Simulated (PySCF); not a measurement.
Molecule: `FP(F)P`, F₂H₂P₂.

Atom-mapped SMILES (the numbers label the heavy atoms): `[F:1][P:2]([F:3])[PH2:4]`. Each H is labelled by its parent atom.

Spin–spin couplings on one PBE0-D3(BJ)/def2-SVP geometry, PySCF, gas phase, non-relativistic, equivalent pairs averaged; isotopes $^{31}$P; basis pcJ-1.

Reference values (Hz): $^{1}J$(P2,P4) = 207.0 (measured; solution; George Maxwell Hunter, The Preparation and Properties of Some Difluorophosphites, PhD thesis, University of Edinburgh, 1981).

Problem. How do the couplings (Hz) change with the functional? Times are CPU seconds on 1 thread of an Arm Neoverse V1, shared host.

Solution. 
```
functional  functions  $^{1}J$(P2,P4)  abs. error  core-s
        HF        136            -1.9       205.1     6.8
       LDA        136          -227.9        20.9     5.5
       PBE        136          -228.6        21.6     9.3
       KT2        136          -200.9         6.1      10
      PBE0        136          -200.3         6.7      11
     B97-2        136          -188.2        18.8      11
 CAM-B3LYP        136          -197.9         9.1      16
```

Errors compare magnitudes, without vibrational corrections. Closest: KT2; furthest: HF.
